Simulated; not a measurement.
A calculation on tetradymite Bi2Se3 returned lattice constant a 4.144 Å, lattice parameter c 29.286 Å, equilibrium volume per atom 29.04 Å³/atom.

For reference: lattice constant a 4.143 Å (measured, temperature not stated, not corrected to a static lattice; as tabulated in Luo et al. (2012), arXiv:1308.1523); lattice parameter c 28.636 Å (measured, temperature not stated, not corrected to a static lattice; as tabulated in Luo et al. (2012), arXiv:1308.1523).

Q: Which level of theory produced these numbers?
(A) PBE0-D4
(B) PBE-D3(BJ)
(C) PBE
(D) r²SCAN+rVV10

A: D, r²SCAN+rVV10

The others give: PBE0-D4 4.103 Å, 28.618 Å, 27.81 Å³/atom; PBE 4.190 Å, 31.380 Å, 31.80 Å³/atom; PBE-D3(BJ) 4.144 Å, 28.475 Å, 28.23 Å³/atom.

Unless a cell is named, each level is at its own relaxed cell (PBE 31.80, PBE-D3(BJ) 28.23, PBE0-D4 27.81, r²SCAN+rVV10 29.04 Å³/atom).

Caveats: for a layered or molecular solid the relaxed cell lies over 5 % above the published volume, where the minimum can be shallow (PBE); the cell comes from a level without a dispersion term, which matters for the spacing of layers, chains or molecules (PBE). The program's density-functional and Hartree–Fock values are scalar-relativistic unless marked +SOC, with PAW data made under PBE.
